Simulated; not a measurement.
# C₂H₄N₂: a spread of methods and bases

Aim: run C₂H₄N₂ under a spread of inputs, and see what each costs and gives.

The runs use an electronic-structure code, Gaussian basis; the settings change from run to run.

1 further run of the same task is left out (it didn't finish).

## (1) The relaxed structure

An earlier PBE0-D4 in a triple-zeta def2 set relaxation fixed the geometry.

SMILES `NC1=CN1`, 8 atoms, charge 0, spin multiplicity 1.

Atoms are counted from 1 here; the program's logs count them from 0.

Bond lengths: N1–C2 1.333 Å, N1–H5 1.005 Å, N1–H6 1.006 Å, C2–C3 1.295 Å, C2–N4 1.420 Å, C3–N4 1.570 Å, C3–H7 1.074 Å, N4–H8 1.021 Å. Angles: C2–N1–H5 117.1°, C2–N1–H6 119.1°, H5–N1–H6 117.0°, N1–C2–C3 155.7°, N1–C2–N4 133.8°, C3–C2–N4 70.5°, C2–C3–N4 58.5°, C2–C3–H7 144.4°, N4–C3–H7 129.6°, C2–N4–C3 51.0°, C2–N4–H8 109.8°, C3–N4–H8 107.1°.

## (2) PBE0/6-31G*

This run has finite nuclei, D4 dispersion, high accuracy.

in.yaml reads:

```yaml
crystal:
  periodic: [false, false, false]
  atoms:
    - {symbol: N, position_ang: [-0.756598, 1.118835, -0.103554]}
    - {symbol: C, position_ang: [0.032329, 0.058505, 0.072756]}
    - {symbol: C, position_ang: [1.017900, -0.607554, 0.584321]}
    - {symbol: N, position_ang: [0.101044, -1.225676, -0.529769]}
    - {symbol: H, position_ang: [-1.423606, 1.074059, -0.854378]}
    - {symbol: H, position_ang: [-0.415543, 2.029905, 0.151181]}
    - {symbol: H, position_ang: [2.085733, -0.643261, 0.688904]}
    - {symbol: H, position_ang: [-0.549059, -1.861811, -0.065260]}
basis:
  gaussian: {orbitals: "6-31G*", nuclear_model: gaussian}
hamiltonian: {xc: {name: PBE0}, dispersion: d4}
accuracy: high
output: {forces: true}
```

The run is started by

```console
> dft run in.yaml --threads 2 --pin off --events-out ev --progress --plain --max-ram 4352MiB
```

Output, shortened:

```text
Functional definition: PBE0
  name "PBE0"
  cite "Adamo & Barone, J. Chem. Phys. 110, 6158 (1999) doi:10.1063/1.478522"
  cite "Perdew, Burke & Ernzerhof, Phys. Rev. Lett. 77, 3865 (1996) doi:10.1103/PhysRevLett.77.3865"
  parent pbe
[...]
1566 factors; integrals over basis functions are off by at most 3.2e-9 eV
[...]
mean field -5109.37512913 eV, -187.7660727367 hartree, gradient 1.8e-8 eV, S^2 0.000000; 0 other end points of the search recorded, 0 dependent functions left out
[...]
reference -5109.37513070 eV, -187.7660727943 hartree; 15, 15 occupied and 53, 53 virtual orbitals, 1566 factors
Total energy: -5109.47233151 eV, -187.7696448584 hartree
Atom 0 at    -0.756598     1.118835    -0.103554 Å, force    -0.180955     0.087230     0.086712 eV/Å
Atom 1 at     0.032329     0.058505     0.072756 Å, force    -0.102603     0.157711    -0.014316 eV/Å
Atom 2 at     1.017900    -0.607554     0.584321 Å, force     0.184508    -0.210670     0.203456 eV/Å
Atom 3 at     0.101044    -1.225676    -0.529769 Å, force     0.174977    -0.089628    -0.263423 eV/Å
Atom 4 at    -1.423606     1.074059    -0.854378 Å, force    -0.084852     0.034920    -0.119392 eV/Å
Atom 5 at    -0.415543     2.029905     0.151181 Å, force     0.039846     0.150726    -0.008196 eV/Å
Atom 6 at     2.085733    -0.643261     0.688904 Å, force     0.110772    -0.010445    -0.012938 eV/Å
Atom 7 at    -0.549059    -1.861811    -0.065260 Å, force    -0.141693    -0.119845     0.128096 eV/Å
Dipole moment:    -0.272179     0.563512     0.014031 e Å
```

It took 3.1 s on 2 threads of Arm Neoverse V1, shared host.

Largest force 0.346 eV/Å, dipole 3.01 D.

## (3) B3LYP/ANO-RCC-VTZP

in.yaml, as its differences from that of step 2:

```diff
@@ -12,5 +12,4 @@
 basis:
-  gaussian: {orbitals: "6-31G*", nuclear_model: gaussian}
-hamiltonian: {xc: {name: PBE0}, dispersion: d4}
-accuracy: high
+  gaussian: {orbitals: ANO-RCC-VTZP}
+hamiltonian: {xc: {name: B3LYP}}
 output: {forces: true}
```

Same command.

Output, shortened:

```text
Functional definition: B3LYP
  name "B3LYP"
  cite "Stephens, Devlin, Chabalowski & Frisch, J. Phys. Chem. 98, 11623 (1994) doi:10.1021/j100096a001"
  cite "Becke, Phys. Rev. A 38, 3098 (1988) doi:10.1103/PhysRevA.38.3098"
  cite "Lee, Yang & Parr, Phys. Rev. B 37, 785 (1988) doi:10.1103/PhysRevB.37.785"
  cite "Vosko, Wilk & Nusair, Can. J. Phys. 58, 1200 (1980) doi:10.1139/p80-159"
[...]
1116 factors; their error is unknown
[...]
mean field -5120.41965812 eV, -188.1719516909 hartree, gradient 6.5e-5 eV, S^2 0.000000; 0 other end points of the search recorded, 0 dependent functions left out
[...]
reference -5120.41993546 eV, -188.1719618828 hartree; 15, 15 occupied and 161, 161 virtual orbitals, 1116 factors
Total energy: -5120.41993546 eV, -188.1719618828 hartree
Relativity: scalar
Atom 0 at    -0.756598     1.118835    -0.103554 Å, force    -0.103469     0.178924    -0.027858 eV/Å
Atom 1 at     0.032329     0.058505     0.072756 Å, force     0.206629    -0.050950     0.147440 eV/Å
Atom 2 at     1.017900    -0.607554     0.584321 Å, force     0.280332     0.182905     0.266318 eV/Å
Atom 3 at     0.101044    -1.225676    -0.529769 Å, force    -0.260709    -0.373849    -0.283883 eV/Å
Atom 4 at    -1.423606     1.074059    -0.854378 Å, force    -0.020640     0.026311    -0.001434 eV/Å
Atom 5 at    -0.415543     2.029905     0.151181 Å, force    -0.023477     0.032118    -0.012394 eV/Å
Atom 6 at     2.085733    -0.643261     0.688904 Å, force    -0.099004     0.016495    -0.019596 eV/Å
Atom 7 at    -0.549059    -1.861811    -0.065260 Å, force     0.020338    -0.011953    -0.068592 eV/Å
Dipole moment:    -0.257575     0.552674     0.016217 e Å
```

Run time: 7.5 s. Hardware: 2 threads of Arm Neoverse V1, shared host; peak memory 0.44 GiB.

Largest force 0.537 eV/Å, dipole 2.93 D.

## (4) PBE0/6-31G*

Set apart from the defaults: coordinates scaled by 1.05.

in.yaml reads:

```yaml
crystal:
  periodic: [false, false, false]
  atoms:
    - {symbol: N, position_ang: [-0.794427, 1.174776, -0.108732]}
    - {symbol: C, position_ang: [0.033946, 0.061430, 0.076393]}
    - {symbol: C, position_ang: [1.068795, -0.637931, 0.613538]}
    - {symbol: N, position_ang: [0.106096, -1.286960, -0.556257]}
    - {symbol: H, position_ang: [-1.494787, 1.127761, -0.897097]}
    - {symbol: H, position_ang: [-0.436320, 2.131400, 0.158740]}
    - {symbol: H, position_ang: [2.190020, -0.675425, 0.723350]}
    - {symbol: H, position_ang: [-0.576512, -1.954901, -0.068523]}
basis:
  gaussian: {orbitals: "6-31G*"}
hamiltonian: {xc: {name: PBE0}}
output: {forces: true}
```

The command is unchanged.

Output, shortened:

```text
Functional definition: PBE0
  name "PBE0"
  cite "Adamo & Barone, J. Chem. Phys. 110, 6158 (1999) doi:10.1063/1.478522"
  cite "Perdew, Burke & Ernzerhof, Phys. Rev. Lett. 77, 3865 (1996) doi:10.1103/PhysRevLett.77.3865"
  parent pbe
[...]
693 factors; integrals over basis functions are off by at most 6.3e-4 eV
[...]
mean field -5108.89664131 eV, -187.7484886336 hartree, gradient 2.2e-5 eV, S^2 0.000000; 0 other end points of the search recorded, 0 dependent functions left out
[...]
reference -5108.89665790 eV, -187.7484892433 hartree; 15, 15 occupied and 53, 53 virtual orbitals, 693 factors
Total energy: -5108.89665790 eV, -187.7484892433 hartree
Atom 0 at    -0.794427     1.174776    -0.108732 Å, force     0.782867    -0.630632    -0.259289 eV/Å
Atom 1 at     0.033946     0.061430     0.076393 Å, force     1.144852    -1.074494     0.098038 eV/Å
Atom 2 at     1.068795    -0.637931     0.613538 Å, force    -1.817604     1.198953    -1.684398 eV/Å
Atom 3 at     0.106096    -1.286960    -0.556257 Å, force    -0.307793     0.995727     1.763692 eV/Å
Atom 4 at    -1.494787     1.127761    -0.897097 Å, force     1.375707     0.054609     1.375628 eV/Å
Atom 5 at    -0.436320     2.131400     0.158740 Å, force    -0.540275    -1.759820    -0.593164 eV/Å
Atom 6 at     2.190020    -0.675425     0.723350 Å, force    -1.643049     0.091488    -0.260782 eV/Å
Atom 7 at    -0.576512    -1.954901    -0.068523 Å, force     1.005295     1.124169    -0.439725 eV/Å
Dipole moment:    -0.248882     0.567904     0.017438 e Å
```

It took 1 s on 2 threads of Arm Neoverse V1, shared host.

Largest force 2.753 eV/Å, dipole 2.98 D.

## (5) r2SCAN0/def2-TZVPD

This run has high accuracy.

in.yaml reads:

```yaml
crystal:
  periodic: [false, false, false]
  atoms:
    - {symbol: N, position_ang: [-0.756598, 1.118835, -0.103554]}
    - {symbol: C, position_ang: [0.032329, 0.058505, 0.072756]}
    - {symbol: C, position_ang: [1.017900, -0.607554, 0.584321]}
    - {symbol: N, position_ang: [0.101044, -1.225676, -0.529769]}
    - {symbol: H, position_ang: [-1.423606, 1.074059, -0.854378]}
    - {symbol: H, position_ang: [-0.415543, 2.029905, 0.151181]}
    - {symbol: H, position_ang: [2.085733, -0.643261, 0.688904]}
    - {symbol: H, position_ang: [-0.549059, -1.861811, -0.065260]}
basis:
  gaussian: {orbitals: def2-TZVPD}
hamiltonian: {xc: {name: r2SCAN0}}
accuracy: high
output: {forces: true}
```

The command is unchanged.

Output, shortened:

```text
Functional definition: r2SCAN0
  name "r2SCAN0"
  cite "Bursch, Neugebauer, Ehlert & Grimme, J. Chem. Phys. 156, 134105 (2022) doi:10.1063/5.0086040"
  cite "Furness, Kaplan, Ning, Perdew & Sun, J. Phys. Chem. Lett. 11, 8208 (2020) doi:10.1021/acs.jpclett.0c02405"
  cite "Furness, Kaplan, Ning, Perdew & Sun, J. Phys. Chem. Lett. 11, 9248 (2020) doi:10.1021/acs.jpclett.0c03077"
  parent r2scan
[...]
3046 factors; integrals over basis functions are off by at most 3.4e-9 eV
[...]
mean field -5113.95095073 eV, -187.9342310789 hartree, gradient 2.8e-8 eV, S^2 0.000000; 0 other end points of the search recorded, 0 dependent functions left out
[...]
reference -5113.95095157 eV, -187.9342311098 hartree; 15, 15 occupied and 169, 169 virtual orbitals, 3046 factors
Total energy: -5113.95095157 eV, -187.9342311098 hartree
Atom 0 at    -0.756598     1.118835    -0.103554 Å, force     0.054488    -0.025765    -0.071451 eV/Å
Atom 1 at     0.032329     0.058505     0.072756 Å, force     0.183590    -0.121765     0.042208 eV/Å
Atom 2 at     1.017900    -0.607554     0.584321 Å, force    -0.128532     0.172469    -0.109832 eV/Å
Atom 3 at     0.101044    -1.225676    -0.529769 Å, force    -0.141176     0.029921     0.182646 eV/Å
Atom 4 at    -1.423606     1.074059    -0.854378 Å, force     0.124931    -0.000574     0.142015 eV/Å
Atom 5 at    -0.415543     2.029905     0.151181 Å, force    -0.057781    -0.180892    -0.045977 eV/Å
Atom 6 at     2.085733    -0.643261     0.688904 Å, force    -0.167566     0.000401    -0.033321 eV/Å
Atom 7 at    -0.549059    -1.861811    -0.065260 Å, force     0.132047     0.126205    -0.106288 eV/Å
Dipole moment:    -0.262676     0.557176     0.007753 e Å
```

Run time: 23 s. Hardware: 2 threads of Arm Neoverse V1, shared host; peak memory 0.89 GiB.

Largest force 0.242 eV/Å, dipole 2.96 D.

## (6) B97/cc-pVDZ

Set apart from the defaults: unrestricted orbitals.

in.yaml, as its differences from that of step 5:

```diff
@@ -12,5 +12,5 @@
 basis:
-  gaussian: {orbitals: def2-TZVPD}
-hamiltonian: {xc: {name: r2SCAN0}}
-accuracy: high
+  gaussian: {orbitals: cc-pVDZ}
+magnetization: {spin_polarized: true, initial_magnetization: 0}
+hamiltonian: {xc: {name: B97}}
 output: {forces: true}
```

The command is unchanged.

Output, shortened:

```text
Functional definition: B97
  name "B97"
  cite "Becke, J. Chem. Phys. 107, 8554 (1997) doi:10.1063/1.475007"
[...]
      + integral(e_c_pw_opposite_spin*poly(b97_u_opposite, cos0, cos1, cos2))
708 factors; integrals over basis functions are off by at most 1.3e-3 eV
[...]
mean field -5114.02790055 eV, -187.9370589326 hartree, gradient 7.8e-5 eV, S^2 0.000000; 0 other end points of the search recorded, 0 dependent functions left out
[...]
reference -5114.02791805 eV, -187.9370595758 hartree; 15, 15 occupied and 61, 61 virtual orbitals, 708 factors
Total energy: -5114.02791805 eV, -187.9370595758 hartree
Atom 0 at    -0.756598     1.118835    -0.103554 Å, force    -0.297244     0.173840     0.203518 eV/Å
Atom 1 at     0.032329     0.058505     0.072756 Å, force    -0.496092     0.500627    -0.176095 eV/Å
Atom 2 at     1.017900    -0.607554     0.584321 Å, force     0.765973    -0.334108     0.957232 eV/Å
Atom 3 at     0.101044    -1.225676    -0.529769 Å, force     0.018293    -0.485394    -1.019576 eV/Å
Atom 4 at    -1.423606     1.074059    -0.854378 Å, force    -0.241340     0.012146    -0.305202 eV/Å
Atom 5 at    -0.415543     2.029905     0.151181 Å, force     0.131724     0.374814     0.055485 eV/Å
Atom 6 at     2.085733    -0.643261     0.688904 Å, force     0.436424     0.005432     0.005029 eV/Å
Atom 7 at    -0.549059    -1.861811    -0.065260 Å, force    -0.317737    -0.247356     0.279609 eV/Å
Dipole moment:    -0.294067     0.565264    -0.013404 e Å
```

Run time: 5.5 s. Hardware: 2 threads of Arm Neoverse V1, shared host.

Largest force 1.271 eV/Å, dipole 3.06 D, ⟨S²⟩ 0.000.

## (7) PBE0/def2-TZVPP

in.yaml, as its differences from that of step 6:

```diff
@@ -12,5 +12,3 @@
 basis:
-  gaussian: {orbitals: cc-pVDZ}
-magnetization: {spin_polarized: true, initial_magnetization: 0}
-hamiltonian: {xc: {name: B97}}
-output: {forces: true}
+  gaussian: {orbitals: def2-TZVPP}
+hamiltonian: {xc: {name: PBE0}}
```

Same command.

Output:

```text
Functional definition: PBE0
  name "PBE0"
  cite "Adamo & Barone, J. Chem. Phys. 110, 6158 (1999) doi:10.1063/1.478522"
  cite "Perdew, Burke & Ernzerhof, Phys. Rev. Lett. 77, 3865 (1996) doi:10.1103/PhysRevLett.77.3865"
  parent pbe
  parameter a = 0.25
  parameter kappa = 0.804
  parameter beta = 0.06672455060314922
  exchange = (1 - a)*pbe_x(kappa = kappa, mu = beta*pi^2/3) + a*exact_x
  correlation = pbe_c(beta = beta)
906 factors; their error is unknown
mean field evaluation 1: about -5104.4442 eV, gradient 5.9e1 eV
mean field evaluation 2: about -5101.4025 eV, gradient 6.9e1 eV
mean field evaluation 4: about -5111.6571 eV, gradient 4.9e0 eV
mean field evaluation 8: about -5111.7198 eV, gradient 4.8e-1 eV
mean field evaluation 16: about -5111.7201 eV, gradient 3.1e-5 eV
mean field -5111.72007406 eV, -187.8522478733 hartree, gradient 3.1e-5 eV, S^2 0.000000; 0 other end points of the search recorded, 0 dependent functions left out
reference -5111.72009826 eV, -187.8522487629 hartree; 15, 15 occupied and 165, 165 virtual orbitals, 906 factors
Total energy: -5111.72009826 eV, -187.8522487629 hartree
```

Wall time 2.2 s (2 threads of Arm Neoverse V1, shared host); peak memory 0.31 GiB.

## (8) HSE06/STO-3G

in.yaml, as its differences from that of step 7:

```diff
@@ -12,3 +12,4 @@
 basis:
-  gaussian: {orbitals: def2-TZVPP}
-hamiltonian: {xc: {name: PBE0}}
+  gaussian: {orbitals: STO-3G}
+hamiltonian: {xc: {name: HSE06}}
+output: {forces: true}
```

Same command.

Output, shortened:

```text
Functional definition: HSE06
  name "HSE06"
  cite "Heyd, Scuseria & Ernzerhof, J. Chem. Phys. 118, 8207 (2003) doi:10.1063/1.1564060"
  cite "Krukau, Vydrov, Izmaylov & Scuseria, J. Chem. Phys. 125, 224106 (2006) doi:10.1063/1.2404663"
  cite "Heyd & Scuseria, J. Chem. Phys. 120, 7274 (2004) doi:10.1063/1.1668634"
  cite "Ernzerhof & Perdew, J. Chem. Phys. 109, 3313 (1998) doi:10.1063/1.476928"
  cite "Perdew, Burke & Ernzerhof, Phys. Rev. Lett. 77, 3865 (1996) doi:10.1103/PhysRevLett.77.3865"
  parent pbe
[...]
  # The whole range is PBE's own exchange, as in plane waves. The composition of these papers is wPBEh.
[...]
331 factors; integrals over basis functions are off by at most 3.7e-5 eV
59 factors; integrals over basis functions are off by at most 1.9e-7 eV
[...]
mean field -5043.42344415 eV, -185.3423930173 hartree, gradient 1.3e-5 eV, S^2 0.000000; 0 other end points of the search recorded, 0 dependent functions left out
[...]
reference -5043.42346560 eV, -185.3423938056 hartree; 15, 15 occupied and 9, 9 virtual orbitals, 331 factors
Total energy: -5043.42346560 eV, -185.3423938056 hartree
Atom 0 at    -0.756598     1.118835    -0.103554 Å, force    -0.754556     0.508553     0.679864 eV/Å
Atom 1 at     0.032329     0.058505     0.072756 Å, force    -0.375447     1.427199     0.768127 eV/Å
Atom 2 at     1.017900    -0.607554     0.584321 Å, force     0.886916    -0.993831     0.419738 eV/Å
Atom 3 at     0.101044    -1.225676    -0.529769 Å, force     2.109788    -1.224337    -2.814664 eV/Å
Atom 4 at    -1.423606     1.074059    -0.854378 Å, force    -1.146180     0.055930    -1.155725 eV/Å
Atom 5 at    -0.415543     2.029905     0.151181 Å, force     0.478867     1.549013     0.310443 eV/Å
Atom 6 at     2.085733    -0.643261     0.688904 Å, force     0.524953     0.035627     0.300457 eV/Å
Atom 7 at    -0.549059    -1.861811    -0.065260 Å, force    -1.724341    -1.358154     1.491760 eV/Å
Dipole moment:    -0.263229     0.503324     0.026791 e Å
```

Run time: 0.65 s. Hardware: 2 threads of Arm Neoverse V1, shared host.

Largest force 3.725 eV/Å, dipole 2.73 D.

## (9) SPW92/aug-cc-pVTZ

This run has coordinates scaled by 1.25, high accuracy.

in.yaml reads:

```yaml
crystal:
  periodic: [false, false, false]
  atoms:
    - {symbol: N, position_ang: [-0.945747, 1.398543, -0.129443]}
    - {symbol: C, position_ang: [0.040412, 0.073131, 0.090944]}
    - {symbol: C, position_ang: [1.272375, -0.759442, 0.730402]}
    - {symbol: N, position_ang: [0.126305, -1.532095, -0.662211]}
    - {symbol: H, position_ang: [-1.779508, 1.342573, -1.067972]}
    - {symbol: H, position_ang: [-0.519429, 2.537381, 0.188976]}
    - {symbol: H, position_ang: [2.607166, -0.804077, 0.861130]}
    - {symbol: H, position_ang: [-0.686324, -2.327264, -0.081575]}
basis:
  gaussian: {orbitals: aug-cc-pVTZ}
hamiltonian: {xc: {name: SPW92}}
accuracy: high
```

Launched as before.

Output:

```text
Functional definition: SPW92
  name "SPW92"
  cite "Dirac, Proc. Camb. Phil. Soc. 26, 376 (1930) doi:10.1017/S0305004100016108"
  cite "Slater, Phys. Rev. 81, 385 (1951) doi:10.1103/PhysRev.81.385"
  cite "Perdew & Wang, Phys. Rev. B 45, 13244 (1992) doi:10.1103/PhysRevB.45.13244"
  exchange = slater_x
  correlation = pw_c
4377 factors; integrals over basis functions are off by at most 3.3e-9 eV
mean field evaluation 1: about -5055.9020 eV, gradient 6.6e1 eV
mean field evaluation 2: about -5001.9255 eV, gradient 1.4e2 eV
mean field evaluation 4: about -5064.9849 eV, gradient 1.9e1 eV
mean field evaluation 8: about -5065.8750 eV, gradient 5.6e-1 eV
mean field evaluation 16: about -5065.8740 eV, gradient 7.0e-4 eV
mean field -5065.87403262 eV, -186.1674369260 hartree, gradient 1.4e-8 eV, S^2 0.000000; 0 other end points of the search recorded, 0 dependent functions left out
reference -5065.87403905 eV, -186.1674371624 hartree; 15, 15 occupied and 261, 261 virtual orbitals, 4377 factors
Total energy: -5065.87403905 eV, -186.1674371624 hartree
```

Wall time 31 s (2 threads of Arm Neoverse V1, shared host); peak memory 2 GiB.

## (10) wB97M-V/def2-mTZVPP

in.yaml reads:

```yaml
crystal:
  periodic: [false, false, false]
  atoms:
    - {symbol: N, position_ang: [-0.756598, 1.118835, -0.103554]}
    - {symbol: C, position_ang: [0.032329, 0.058505, 0.072756]}
    - {symbol: C, position_ang: [1.017900, -0.607554, 0.584321]}
    - {symbol: N, position_ang: [0.101044, -1.225676, -0.529769]}
    - {symbol: H, position_ang: [-1.423606, 1.074059, -0.854378]}
    - {symbol: H, position_ang: [-0.415543, 2.029905, 0.151181]}
    - {symbol: H, position_ang: [2.085733, -0.643261, 0.688904]}
    - {symbol: H, position_ang: [-0.549059, -1.861811, -0.065260]}
basis:
  gaussian: {orbitals: def2-mTZVPP}
hamiltonian: {xc: {name: wB97M-V}}
output: {forces: true}
```

The command is unchanged.

Output, shortened:

```text
Functional definition: wB97M-V
  name "wB97M-V"
  cite "Mardirossian & Head-Gordon, J. Chem. Phys. 144, 214110 (2016) doi:10.1063/1.4952647"
  cite "Becke, J. Chem. Phys. 107, 8554 (1997) doi:10.1063/1.475007"
  cite "Vydrov & Van Voorhis, J. Chem. Phys. 133, 244103 (2010) doi:10.1063/1.3521275"
  # Of w^i u^j: cxij and so on, Table III.
[...]
  gx(w, u) = 1 - cx + cx01*u + cx10*w
  gss(w, u) = css00 + css04*u^4 + css10*w + css20*w^2 + css43*w^4*u^3
  gos(w, u) = cos00 + cos10*w + (cos20 + cos21*u)*w^2 + (cos60 + cos61*u)*w^6
[...]
      + integral(e_c_pw_mod_opposite_spin*gos(b97_w_opposite, b97_u_opposite)) + vv10(b, c)
908 factors; their error is unknown
226 factors; integrals over basis functions are off by at most 8.8e-6 eV
[...]
mean field -5115.34044901 eV, -187.9852941989 hartree, gradient 1.1e-5 eV, S^2 0.000000; 0 other end points of the search recorded, 0 dependent functions left out
[...]
reference -5115.34048090 eV, -187.9852953709 hartree; 15, 15 occupied and 91, 91 virtual orbitals, 908 factors
Total energy: -5115.34048090 eV, -187.9852953709 hartree
Atom 0 at    -0.756598     1.118835    -0.103554 Å, force    -0.199918     0.245990    -0.013966 eV/Å
Atom 1 at     0.032329     0.058505     0.072756 Å, force     0.276107    -0.132135     0.256738 eV/Å
Atom 2 at     1.017900    -0.607554     0.584321 Å, force     0.127299     0.165854     0.087074 eV/Å
Atom 3 at     0.101044    -1.225676    -0.529769 Å, force    -0.162164    -0.339536    -0.251776 eV/Å
Atom 4 at    -1.423606     1.074059    -0.854378 Å, force    -0.022274    -0.004853    -0.036665 eV/Å
Atom 5 at    -0.415543     2.029905     0.151181 Å, force     0.021099     0.026950    -0.013553 eV/Å
Atom 6 at     2.085733    -0.643261     0.688904 Å, force    -0.076570    -0.001849     0.004933 eV/Å
Atom 7 at    -0.549059    -1.861811    -0.065260 Å, force     0.036421     0.039579    -0.032785 eV/Å
Dipole moment:    -0.260792     0.559747    -0.001092 e Å
```

Wall time 5.5 s (2 threads of Arm Neoverse V1, shared host).

Largest force 0.453 eV/Å, dipole 2.97 D.

## (11) All runs side by side

```
              level  charge  multiplicity  geometry  functions  energy (eV)    time
        PBE0/6-31G*       0             1   relaxed         68    -5109.472   3.1 s
 B3LYP/ANO-RCC-VTZP       0             1   relaxed        176    -5120.420   7.5 s
        PBE0/6-31G*       0             1    scaled         68    -5108.897     1 s
 r2SCAN0/def2-TZVPD       0             1   relaxed        184    -5113.951    23 s
        B97/cc-pVDZ       0             1   relaxed         76    -5114.028   5.5 s
    PBE0/def2-TZVPP       0             1   relaxed        180    -5111.720   2.2 s
       HSE06/STO-3G       0             1   relaxed         24    -5043.423  0.65 s
  SPW92/aug-cc-pVTZ       0             1    scaled        276    -5065.874    31 s
wB97M-V/def2-mTZVPP       0             1   relaxed        106    -5115.340   5.5 s
```

## (12) What came out

| quantity | value |
| --- | --- |
| runs | 9 |
| quickest | HSE06/STO-3G, 0.65 s |
| slowest | SPW92/aug-cc-pVTZ, 31 s |
| spread of total energies, same state and geometry | 77.0 eV |
| dipole, same state and geometry | 2.73 to 3.06 D |

What this shows: Run time spans a factor of 48, from HSE06/STO-3G to SPW92/aug-cc-pVTZ. The jobs differ in tasks and options as well as level. The totals spread over 77 eV; they can't be compared across methods or bases. At the PBE0-D4/def2-TZVP geometry and in the same state, runs without warnings or point charges leave forces up to 3.72 eV/Å (HSE06/STO-3G). At that geometry and state the dipole changes by 12 % between the lowest and highest value.
